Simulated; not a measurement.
HfS2 (CdI2 type): measured values beside static-lattice DFT from the program (plane waves, PAW), each functional on its own relaxed cell.

Basis and source of the measured values:
- a, c: temperature not stated; as given in Torbjörn Björkman, The Journal of Chemical Physics (2014), arXiv:1406.2436
- gap: fundamental, indirect; temperature not stated; as given in Miłosz Rybak, Tomasz Woźniak, Magdalena Birowska et al., Nanomaterials (2022), arXiv:2210.12074
- C33: temperature not stated; as given in T Björkman, A Gulans, A V Krasheninnikov et al., Journal of Physics Condensed Matter (2012), arXiv:1206.3542

```tsv
quantity	measured	r²SCAN+D4
a (Å)	3.635	[?]
c (Å)	5.830	[?]
gap (eV)	1.80	[?]
C33 (GPa)	39.4	[?]
```

Task: Fill in the missing entries.

Result: 
- a (Å), r²SCAN+D4: 3.637
- c (Å), r²SCAN+D4: 5.963
- gap (eV), r²SCAN+D4: 1.43
- C33 (GPa), r²SCAN+D4: 28.5

Where the basis is not the static lattice, differences also hold thermal and zero-point effects, which the calculations leave out.

The cell was relaxed under the symmetry of its start. Rows with no word on spin ran without spin polarisation. Scalar-relativistic: spin–orbit coupling is off unless named, which matters more the heavier the elements.

Potentials: the later of the program's two PAW sets.

The program is a plane-wave DFT code.
